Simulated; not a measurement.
HfB2 in space group P6/mmm (No. 191; Hf on 1a, B on 2d), plane-wave PAW r²SCAN, all energies at zero smearing, with the estimated change up to a 700 eV cutoff added, with one set of potentials and settings (totals compare only within such a set). Cell of 3 atoms (1 Hf, 2 B): -16049.382 eV.

```csv
element,reference phase,E (eV/atom)
Hf,"P6_3/mmc, 2 atoms in the cell",-15733.0631
B,"R-3m, 12 atoms in the cell",-156.5544
```

Formation energy per atom, worked out: (-16049.382 − 1×(-15733.0631) − 2×(-156.5544))/3 = -1.070 eV/atom (-103 kJ per mol of atoms), at 0 K, without zero-point energy or fitted corrections.

Measured, for comparison: ΔH_f (eV/atom) -1.14 [room temperature; 298 K; as given in Amanda Wang, Ryan Kingsbury, Matthew McDermott et al., Scientific Reports (2021), doi:10.1038/s41598-021-94550-5] against -1.07. The calculation is for a static lattice.

Symmetry was held in the r²SCAN relaxation. The run is not spin-polarised. The references are the lowest solids computed at this level, not always the standard phases. Scalar-relativistic: spin–orbit coupling is off unless named, which matters more the heavier the elements.

Potentials: the later of the program's two PAW sets.
